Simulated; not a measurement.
# NH4+ (singlet): B3LYP, r2SCAN0, wB97M-V over a scan of the scale of all distances, cc-pVDZ, part 2 of 3

Gaussian basis; cc-pVDZ, all electrons in the functionals. The steps go on from the part before.

### 15 r2SCAN0, 1.758

The input, in.yaml:

```yaml
crystal:
  periodic: [false, false, false]
  atoms:
    - {symbol: N, position_ang: [0.000000, 0.000000, 0.000000]}
    - {symbol: H, position_ang: [1.037823, 1.041267, 1.037596]}
    - {symbol: H, position_ang: [-1.042355, -1.034137, 1.040181]}
    - {symbol: H, position_ang: [-1.035432, 1.036513, -1.044721]}
    - {symbol: H, position_ang: [1.039964, -1.043643, -1.033056]}
basis:
  gaussian: {orbitals: cc-pVDZ}
total_charge: 1
magnetization: {spin_polarized: true, initial_magnetization: 0}
hamiltonian: {xc: {name: r2SCAN0}}
```

Command:

```console
$ dft run in.yaml --threads 1 --pin off --events-out ev --progress --plain --max-ram 2393MiB
```

Log, cut to the lines that bear on the results:

```text
Functional definition: r2SCAN0
  name "r2SCAN0"
  cite "Bursch, Neugebauer, Ehlert & Grimme, J. Chem. Phys. 156, 134105 (2022) doi:10.1063/5.0086040"
  cite "Furness, Kaplan, Ning, Perdew & Sun, J. Phys. Chem. Lett. 11, 8208 (2020) doi:10.1021/acs.jpclett.0c02405"
  cite "Furness, Kaplan, Ning, Perdew & Sun, J. Phys. Chem. Lett. 11, 9248 (2020) doi:10.1021/acs.jpclett.0c03077"
  parent r2scan
[...]
310 factors; integrals over basis functions are off by at most 1.5e-3 eV
[...]
mean field -1532.87735871 eV, -56.3322039109 hartree, gradient 8.4e-6 eV, S^2 0.803916; 3 other end points of the search recorded, 0 dependent functions left out
reference -1532.87736734 eV, -56.3322042280 hartree; 5, 5 occupied and 29, 29 virtual orbitals, 310 factors
Total energy: -1532.87736734 eV, -56.3322042280 hartree
```

It took 3.7 s on 1 thread of Intel Xeon Platinum 8375C at 2.90GHz, shared host.

From the report: ⟨S²⟩ of the determinant 0.804 (pure singlet: 0.00). The determinant is far from a pure spin state, so its energy mixes those of several spin states (harmless only where they are near-degenerate, as at dissociation).

From 1.000: +1384.2 kJ/mol.

### 16 r2SCAN0, 1.965

The input, in.yaml:

```yaml
crystal:
  periodic: [false, false, false]
  atoms:
    - {symbol: N, position_ang: [0.000000, 0.000000, 0.000000]}
    - {symbol: H, position_ang: [1.160024, 1.163874, 1.159770]}
    - {symbol: H, position_ang: [-1.165090, -1.155904, 1.162659]}
    - {symbol: H, position_ang: [-1.157351, 1.158559, -1.167734]}
    - {symbol: H, position_ang: [1.162417, -1.166529, -1.154695]}
basis:
  gaussian: {orbitals: cc-pVDZ}
total_charge: 1
magnetization: {spin_polarized: true, initial_magnetization: 0}
hamiltonian: {xc: {name: r2SCAN0}}
```

The command is unchanged.

Log, cut to the lines that bear on the results:

```text
Functional definition: r2SCAN0
  name "r2SCAN0"
  cite "Bursch, Neugebauer, Ehlert & Grimme, J. Chem. Phys. 156, 134105 (2022) doi:10.1063/5.0086040"
  cite "Furness, Kaplan, Ning, Perdew & Sun, J. Phys. Chem. Lett. 11, 8208 (2020) doi:10.1021/acs.jpclett.0c02405"
  cite "Furness, Kaplan, Ning, Perdew & Sun, J. Phys. Chem. Lett. 11, 9248 (2020) doi:10.1021/acs.jpclett.0c03077"
  parent r2scan
[...]
310 factors; integrals over basis functions are off by at most 8.7e-4 eV
[...]
mean field -1530.53664580 eV, -56.2461842981 hartree, gradient 4.5e-5 eV, S^2 1.708633; 6 other end points of the search recorded, 0 dependent functions left out
reference -1530.53665480 eV, -56.2461846291 hartree; 5, 5 occupied and 29, 29 virtual orbitals, 310 factors
Total energy: -1530.53665480 eV, -56.2461846291 hartree
```

Wall time 3.2 s (1 thread of Intel Xeon Platinum 8375C at 2.90GHz, shared host).

From the report: ⟨S²⟩ of the determinant 1.709 (pure singlet: 0.00). The determinant is far from a pure spin state, so its energy mixes those of several spin states (harmless only where they are near-degenerate, as at dissociation).

From 1.000: +1610.1 kJ/mol.

### 17 r2SCAN0, 2.357

The input, in.yaml:

```yaml
crystal:
  periodic: [false, false, false]
  atoms:
    - {symbol: N, position_ang: [0.000000, 0.000000, 0.000000]}
    - {symbol: H, position_ang: [1.391439, 1.396056, 1.391134]}
    - {symbol: H, position_ang: [-1.397515, -1.386497, 1.394600]}
    - {symbol: H, position_ang: [-1.388233, 1.389682, -1.400687]}
    - {symbol: H, position_ang: [1.394309, -1.399242, -1.385047]}
basis:
  gaussian: {orbitals: cc-pVDZ}
total_charge: 1
magnetization: {spin_polarized: true, initial_magnetization: 0}
hamiltonian: {xc: {name: r2SCAN0}}
```

Same command.

Log, cut to the lines that bear on the results:

```text
Functional definition: r2SCAN0
  name "r2SCAN0"
  cite "Bursch, Neugebauer, Ehlert & Grimme, J. Chem. Phys. 156, 134105 (2022) doi:10.1063/5.0086040"
  cite "Furness, Kaplan, Ning, Perdew & Sun, J. Phys. Chem. Lett. 11, 8208 (2020) doi:10.1021/acs.jpclett.0c02405"
  cite "Furness, Kaplan, Ning, Perdew & Sun, J. Phys. Chem. Lett. 11, 9248 (2020) doi:10.1021/acs.jpclett.0c03077"
  parent r2scan
[...]
316 factors; integrals over basis functions are off by at most 6.5e-4 eV
[...]
mean field -1528.60615071 eV, -56.1752399122 hartree, gradient 1.4e-5 eV, S^2 2.581652; 6 other end points of the search recorded, 0 dependent functions left out
reference -1528.60616136 eV, -56.1752403034 hartree; 5, 5 occupied and 29, 29 virtual orbitals, 316 factors
Total energy: -1528.60616136 eV, -56.1752403034 hartree
```

Run time: 3.8 s. Hardware: 1 thread of Intel Xeon Platinum 8375C at 2.90GHz, shared host.

From the report: ⟨S²⟩ of the determinant 2.582 (pure singlet: 0.00). The determinant is far from a pure spin state, so its energy mixes those of several spin states (harmless only where they are near-degenerate, as at dissociation).

From 1.000: +1796.3 kJ/mol.

### 18 wB97M-V, 0.864

The input, in.yaml:

```yaml
crystal:
  periodic: [false, false, false]
  atoms:
    - {symbol: N, position_ang: [0.000000, 0.000000, 0.000000]}
    - {symbol: H, position_ang: [0.510057, 0.511749, 0.509945]}
    - {symbol: H, position_ang: [-0.512284, -0.508245, 0.511215]}
    - {symbol: H, position_ang: [-0.508881, 0.509412, -0.513447]}
    - {symbol: H, position_ang: [0.511109, -0.512917, -0.507713]}
basis:
  gaussian: {orbitals: cc-pVDZ}
total_charge: 1
hamiltonian: {xc: {name: wB97M-V}}
output: {orbitals: {seedname: orbitals}}
```

Same command.

Log, cut to the lines that bear on the results:

```text
Functional definition: wB97M-V
  name "wB97M-V"
  cite "Mardirossian & Head-Gordon, J. Chem. Phys. 144, 214110 (2016) doi:10.1063/1.4952647"
  cite "Becke, J. Chem. Phys. 107, 8554 (1997) doi:10.1063/1.475007"
  cite "Vydrov & Van Voorhis, J. Chem. Phys. 133, 244103 (2010) doi:10.1063/1.3521275"
  # Of w^i u^j: cxij and so on, Table III.
[...]
  gx(w, u) = 1 - cx + cx01*u + cx10*w
[...]
      + integral(e_c_pw_mod_opposite_spin*gos(b97_w_opposite, b97_u_opposite)) + vv10(b, c)
430 factors; their error is unknown
110 factors; integrals over basis functions are off by at most 1.1e-6 eV
[...]
mean field -1544.79812701 eV, -56.7702840660 hartree, gradient 2.1e-5 eV, S^2 0.000000; 0 other end points of the search recorded, 0 dependent functions left out
reference -1544.79814775 eV, -56.7702848281 hartree; 5, 5 occupied and 29, 29 virtual orbitals, 430 factors
Total energy: -1544.79814775 eV, -56.7702848281 hartree
```

Wall time 0.88 s (1 thread of Intel Xeon Platinum 8375C at 2.90GHz, shared host).

### 19 wB97M-V, 1.000

The input, in.yaml:

```yaml
crystal:
  periodic: [false, false, false]
  atoms:
    - {symbol: N, position_ang: [0.000000, 0.000000, 0.000000]}
    - {symbol: H, position_ang: [0.590343, 0.592302, 0.590214]}
    - {symbol: H, position_ang: [-0.592921, -0.588246, 0.591684]}
    - {symbol: H, position_ang: [-0.588983, 0.589598, -0.594267]}
    - {symbol: H, position_ang: [0.591561, -0.593654, -0.587631]}
basis:
  gaussian: {orbitals: cc-pVDZ}
total_charge: 1
hamiltonian: {xc: {name: wB97M-V}}
output: {orbitals: {seedname: orbitals}}
```

Same command.

Log, cut to the lines that bear on the results:

```text
Functional definition: wB97M-V
  name "wB97M-V"
  cite "Mardirossian & Head-Gordon, J. Chem. Phys. 144, 214110 (2016) doi:10.1063/1.4952647"
  cite "Becke, J. Chem. Phys. 107, 8554 (1997) doi:10.1063/1.475007"
  cite "Vydrov & Van Voorhis, J. Chem. Phys. 133, 244103 (2010) doi:10.1063/1.3521275"
  # Of w^i u^j: cxij and so on, Table III.
[...]
  gx(w, u) = 1 - cx + cx01*u + cx10*w
[...]
      + integral(e_c_pw_mod_opposite_spin*gos(b97_w_opposite, b97_u_opposite)) + vv10(b, c)
430 factors; their error is unknown
110 factors; integrals over basis functions are off by at most 1.3e-6 eV
[...]
mean field -1547.24353903 eV, -56.8601512999 hartree, gradient 4.6e-5 eV, S^2 0.000000; 0 other end points of the search recorded, 0 dependent functions left out
reference -1547.24356181 eV, -56.8601521373 hartree; 5, 5 occupied and 29, 29 virtual orbitals, 430 factors
Total energy: -1547.24356181 eV, -56.8601521373 hartree
```

It took 0.84 s on 1 thread of Intel Xeon Platinum 8375C at 2.90GHz, shared host.

### 20 wB97M-V, 1.114

The input, in.yaml:

```yaml
crystal:
  periodic: [false, false, false]
  atoms:
    - {symbol: N, position_ang: [0.000000, 0.000000, 0.000000]}
    - {symbol: H, position_ang: [0.657642, 0.659825, 0.657498]}
    - {symbol: H, position_ang: [-0.660514, -0.655306, 0.659136]}
    - {symbol: H, position_ang: [-0.656127, 0.656812, -0.662013]}
    - {symbol: H, position_ang: [0.658999, -0.661330, -0.654621]}
basis:
  gaussian: {orbitals: cc-pVDZ}
total_charge: 1
hamiltonian: {xc: {name: wB97M-V}}
output: {orbitals: {seedname: orbitals}}
```

The command is unchanged.

Log:

```text
Functional definition: wB97M-V
  name "wB97M-V"
  cite "Mardirossian & Head-Gordon, J. Chem. Phys. 144, 214110 (2016) doi:10.1063/1.4952647"
  cite "Becke, J. Chem. Phys. 107, 8554 (1997) doi:10.1063/1.475007"
  cite "Vydrov & Van Voorhis, J. Chem. Phys. 133, 244103 (2010) doi:10.1063/1.3521275"
  # Of w^i u^j: cxij and so on, Table III.
  parameter omega = 0.3/bohr
  parameter cx = 0.15
  parameter cx01 = 1.007
  parameter cx10 = 0.259
  parameter css00 = 0.443
  parameter css04 = -1.437
  parameter css10 = -4.535
  parameter css20 = -3.390
  parameter css43 = 4.278
  parameter cos00 = 1.000
  parameter cos10 = 1.358
  parameter cos20 = 2.924
  parameter cos21 = -8.812
  parameter cos60 = -1.390
  parameter cos61 = 9.142
  parameter b = 6.0
  parameter c = 0.01
  gx(w, u) = 1 - cx + cx01*u + cx10*w
  gss(w, u) = css00 + css04*u^4 + css10*w + css20*w^2 + css43*w^4*u^3
  gos(w, u) = cos00 + cos10*w + (cos20 + cos21*u)*w^2 + (cos60 + cos61*u)*w^6
  exchange = spin_sum(e_x_unif_sr(omega)*gx(b97_w, b97_u_x)) + cx*exact_x_sr(omega) + exact_x_lr(omega)
  correlation = spin_sum(e_c_pw_mod_same_spin*gss(b97_w, b97_u_same))
      + integral(e_c_pw_mod_opposite_spin*gos(b97_w_opposite, b97_u_opposite)) + vv10(b, c)
430 factors; their error is unknown
110 factors; integrals over basis functions are off by at most 1.5e-6 eV
mean field evaluation 1: about -1538.4802 eV, gradient 6.4e1 eV
mean field evaluation 2: about -1539.2797 eV, gradient 5.8e1 eV
mean field evaluation 4: about -1546.4181 eV, gradient 3.0e-1 eV
mean field evaluation 8: about -1546.4113 eV, gradient 1.1e-3 eV
mean field -1546.41131070 eV, -56.8295674728 hartree, gradient 8.4e-5 eV, S^2 0.000000; 0 other end points of the search recorded, 0 dependent functions left out
reference -1546.41133554 eV, -56.8295683860 hartree; 5, 5 occupied and 29, 29 virtual orbitals, 430 factors
Total energy: -1546.41133554 eV, -56.8295683860 hartree
```

Wall time 0.81 s (1 thread of Intel Xeon Platinum 8375C at 2.90GHz, shared host).

From 1.000: +80.3 kJ/mol.

### 21 wB97M-V, 1.283

The input, in.yaml:

```yaml
crystal:
  periodic: [false, false, false]
  atoms:
    - {symbol: N, position_ang: [0.000000, 0.000000, 0.000000]}
    - {symbol: H, position_ang: [0.757410, 0.759924, 0.757244]}
    - {symbol: H, position_ang: [-0.760718, -0.754720, 0.759131]}
    - {symbol: H, position_ang: [-0.755665, 0.756454, -0.762444]}
    - {symbol: H, position_ang: [0.758973, -0.761658, -0.753931]}
basis:
  gaussian: {orbitals: cc-pVDZ}
total_charge: 1
hamiltonian: {xc: {name: wB97M-V}}
output: {orbitals: {seedname: orbitals}}
```

Same command.

Log:

```text
Functional definition: wB97M-V
  name "wB97M-V"
  cite "Mardirossian & Head-Gordon, J. Chem. Phys. 144, 214110 (2016) doi:10.1063/1.4952647"
  cite "Becke, J. Chem. Phys. 107, 8554 (1997) doi:10.1063/1.475007"
  cite "Vydrov & Van Voorhis, J. Chem. Phys. 133, 244103 (2010) doi:10.1063/1.3521275"
  # Of w^i u^j: cxij and so on, Table III.
  parameter omega = 0.3/bohr
  parameter cx = 0.15
  parameter cx01 = 1.007
  parameter cx10 = 0.259
  parameter css00 = 0.443
  parameter css04 = -1.437
  parameter css10 = -4.535
  parameter css20 = -3.390
  parameter css43 = 4.278
  parameter cos00 = 1.000
  parameter cos10 = 1.358
  parameter cos20 = 2.924
  parameter cos21 = -8.812
  parameter cos60 = -1.390
  parameter cos61 = 9.142
  parameter b = 6.0
  parameter c = 0.01
  gx(w, u) = 1 - cx + cx01*u + cx10*w
  gss(w, u) = css00 + css04*u^4 + css10*w + css20*w^2 + css43*w^4*u^3
  gos(w, u) = cos00 + cos10*w + (cos20 + cos21*u)*w^2 + (cos60 + cos61*u)*w^6
  exchange = spin_sum(e_x_unif_sr(omega)*gx(b97_w, b97_u_x)) + cx*exact_x_sr(omega) + exact_x_lr(omega)
  correlation = spin_sum(e_c_pw_mod_same_spin*gss(b97_w, b97_u_same))
      + integral(e_c_pw_mod_opposite_spin*gos(b97_w_opposite, b97_u_opposite)) + vv10(b, c)
430 factors; their error is unknown
110 factors; integrals over basis functions are off by at most 1.9e-6 eV
mean field evaluation 1: about -1533.4880 eV, gradient 6.8e1 eV
mean field evaluation 2: about -1529.9177 eV, gradient 7.5e1 eV
mean field evaluation 4: about -1543.2847 eV, gradient 4.2e-1 eV
mean field evaluation 8: about -1543.2733 eV, gradient 1.5e-3 eV
mean field -1543.27326362 eV, -56.7142463700 hartree, gradient 1.8e-5 eV, S^2 0.000000; 0 other end points of the search recorded, 0 dependent functions left out
reference -1543.27329121 eV, -56.7142473836 hartree; 5, 5 occupied and 29, 29 virtual orbitals, 430 factors
Total energy: -1543.27329121 eV, -56.7142473836 hartree
```

Run time: 0.99 s. Hardware: 1 thread of Intel Xeon Platinum 8375C at 2.90GHz, shared host.

From 1.000: +383.1 kJ/mol.

### 22 wB97M-V, 1.527

The input, in.yaml:

```yaml
crystal:
  periodic: [false, false, false]
  atoms:
    - {symbol: N, position_ang: [0.000000, 0.000000, 0.000000]}
    - {symbol: H, position_ang: [0.901454, 0.904446, 0.901256]}
    - {symbol: H, position_ang: [-0.905391, -0.898252, 0.903502]}
    - {symbol: H, position_ang: [-0.899377, 0.900316, -0.907445]}
    - {symbol: H, position_ang: [0.903314, -0.906509, -0.897313]}
basis:
  gaussian: {orbitals: cc-pVDZ}
total_charge: 1
magnetization: {spin_polarized: true, initial_magnetization: 0}
hamiltonian: {xc: {name: wB97M-V}}
output: {orbitals: {seedname: orbitals}}
```

Launched as before.

Log:

```text
Functional definition: wB97M-V
  name "wB97M-V"
  cite "Mardirossian & Head-Gordon, J. Chem. Phys. 144, 214110 (2016) doi:10.1063/1.4952647"
  cite "Becke, J. Chem. Phys. 107, 8554 (1997) doi:10.1063/1.475007"
  cite "Vydrov & Van Voorhis, J. Chem. Phys. 133, 244103 (2010) doi:10.1063/1.3521275"
  # Of w^i u^j: cxij and so on, Table III.
  parameter omega = 0.3/bohr
  parameter cx = 0.15
  parameter cx01 = 1.007
  parameter cx10 = 0.259
  parameter css00 = 0.443
  parameter css04 = -1.437
  parameter css10 = -4.535
  parameter css20 = -3.390
  parameter css43 = 4.278
  parameter cos00 = 1.000
  parameter cos10 = 1.358
  parameter cos20 = 2.924
  parameter cos21 = -8.812
  parameter cos60 = -1.390
  parameter cos61 = 9.142
  parameter b = 6.0
  parameter c = 0.01
  gx(w, u) = 1 - cx + cx01*u + cx10*w
  gss(w, u) = css00 + css04*u^4 + css10*w + css20*w^2 + css43*w^4*u^3
  gos(w, u) = cos00 + cos10*w + (cos20 + cos21*u)*w^2 + (cos60 + cos61*u)*w^6
  exchange = spin_sum(e_x_unif_sr(omega)*gx(b97_w, b97_u_x)) + cx*exact_x_sr(omega) + exact_x_lr(omega)
  correlation = spin_sum(e_c_pw_mod_same_spin*gss(b97_w, b97_u_same))
      + integral(e_c_pw_mod_opposite_spin*gos(b97_w_opposite, b97_u_opposite)) + vv10(b, c)
330 factors; integrals over basis functions are off by at most 3.9e-4 eV
110 factors; integrals over basis functions are off by at most 1.7e-5 eV
mean field evaluation 1: about -1522.4937 eV, gradient 5.8e1 eV
mean field evaluation 2: about -1504.2488 eV, gradient 7.3e1 eV
mean field evaluation 4: about -1537.8282 eV, gradient 4.3e-1 eV
mean field evaluation 8: about -1537.8342 eV, gradient 1.0e-3 eV
mean field -1537.83418334 eV, -56.5143638564 hartree, gradient 2.1e-6 eV, S^2 0.000000; 0 other end points of the search recorded, 0 dependent functions left out
reference -1537.83421400 eV, -56.5143649831 hartree; 5, 5 occupied and 29, 29 virtual orbitals, 330 factors
Total energy: -1537.83421400 eV, -56.5143649831 hartree
```

Wall time 1.4 s (1 thread of Intel Xeon Platinum 8375C at 2.90GHz, shared host).

From the report: ⟨S²⟩ of the determinant 0.000 (pure singlet: 0.00).

From 1.000: +907.9 kJ/mol.

### 23 wB97M-V, 1.758

The input, in.yaml:

```yaml
crystal:
  periodic: [false, false, false]
  atoms:
    - {symbol: N, position_ang: [0.000000, 0.000000, 0.000000]}
    - {symbol: H, position_ang: [1.037823, 1.041267, 1.037596]}
    - {symbol: H, position_ang: [-1.042355, -1.034137, 1.040181]}
    - {symbol: H, position_ang: [-1.035432, 1.036513, -1.044721]}
    - {symbol: H, position_ang: [1.039964, -1.043643, -1.033056]}
basis:
  gaussian: {orbitals: cc-pVDZ}
total_charge: 1
magnetization: {spin_polarized: true, initial_magnetization: 0}
hamiltonian: {xc: {name: wB97M-V}}
output: {forces: true, orbitals: {seedname: orbitals}}
```

Launched as before.

Log:

```text
Functional definition: wB97M-V
  name "wB97M-V"
  cite "Mardirossian & Head-Gordon, J. Chem. Phys. 144, 214110 (2016) doi:10.1063/1.4952647"
  cite "Becke, J. Chem. Phys. 107, 8554 (1997) doi:10.1063/1.475007"
  cite "Vydrov & Van Voorhis, J. Chem. Phys. 133, 244103 (2010) doi:10.1063/1.3521275"
  # Of w^i u^j: cxij and so on, Table III.
  parameter omega = 0.3/bohr
  parameter cx = 0.15
  parameter cx01 = 1.007
  parameter cx10 = 0.259
  parameter css00 = 0.443
  parameter css04 = -1.437
  parameter css10 = -4.535
  parameter css20 = -3.390
  parameter css43 = 4.278
  parameter cos00 = 1.000
  parameter cos10 = 1.358
  parameter cos20 = 2.924
  parameter cos21 = -8.812
  parameter cos60 = -1.390
  parameter cos61 = 9.142
  parameter b = 6.0
  parameter c = 0.01
  gx(w, u) = 1 - cx + cx01*u + cx10*w
  gss(w, u) = css00 + css04*u^4 + css10*w + css20*w^2 + css43*w^4*u^3
  gos(w, u) = cos00 + cos10*w + (cos20 + cos21*u)*w^2 + (cos60 + cos61*u)*w^6
  exchange = spin_sum(e_x_unif_sr(omega)*gx(b97_w, b97_u_x)) + cx*exact_x_sr(omega) + exact_x_lr(omega)
  correlation = spin_sum(e_c_pw_mod_same_spin*gss(b97_w, b97_u_same))
      + integral(e_c_pw_mod_opposite_spin*gos(b97_w_opposite, b97_u_opposite)) + vv10(b, c)
310 factors; integrals over basis functions are off by at most 1.5e-3 eV
110 factors; integrals over basis functions are off by at most 7.5e-6 eV
mean field evaluation 1: about -1509.1733 eV, gradient 6.9e1 eV
mean field evaluation 2: about -1464.5251 eV, gradient 8.8e1 eV
mean field evaluation 4: about -1532.9321 eV, gradient 6.8e0 eV
mean field evaluation 8: about -1533.1618 eV, gradient 1.8e-1 eV
mean field evaluation 16: about -1533.0232 eV, gradient 8.8e-1 eV
mean field -1533.16193395 eV, -56.3426618581 hartree, gradient 5.3e-6 eV, S^2 0.000000; 3 other end points of the search recorded, 0 dependent functions left out
the calculation of the forces begins
reference -1533.16196731 eV, -56.3426630841 hartree; 5, 5 occupied and 29, 29 virtual orbitals, 310 factors
Total energy: -1533.16196731 eV, -56.3426630841 hartree
Atom 0 at     0.000000     0.000000     0.000000 Å, force    -0.000000     0.000000     0.000003 eV/Å
Atom 1 at     1.037823     1.041267     1.037596 Å, force    -2.600930    -2.609561    -2.600362 eV/Å
Atom 2 at    -1.042355    -1.034137     1.040181 Å, force     2.612288     2.591692    -2.606840 eV/Å
Atom 3 at    -1.035432     1.036513    -1.044721 Å, force     2.594937    -2.597646     2.618217 eV/Å
Atom 4 at     1.039964    -1.043643    -1.033056 Å, force    -2.606295     2.615515     2.588983 eV/Å
Dipole moment:     0.000000    -0.000000    -0.000000 e Å
```

It took 2.4 s on 1 thread of Intel Xeon Platinum 8375C at 2.90GHz, shared host.

From the report: ⟨S²⟩ of the determinant 0.000 (pure singlet: 0.00).

From 1.000: +1358.7 kJ/mol.

(Continued in part 3 of 3.)
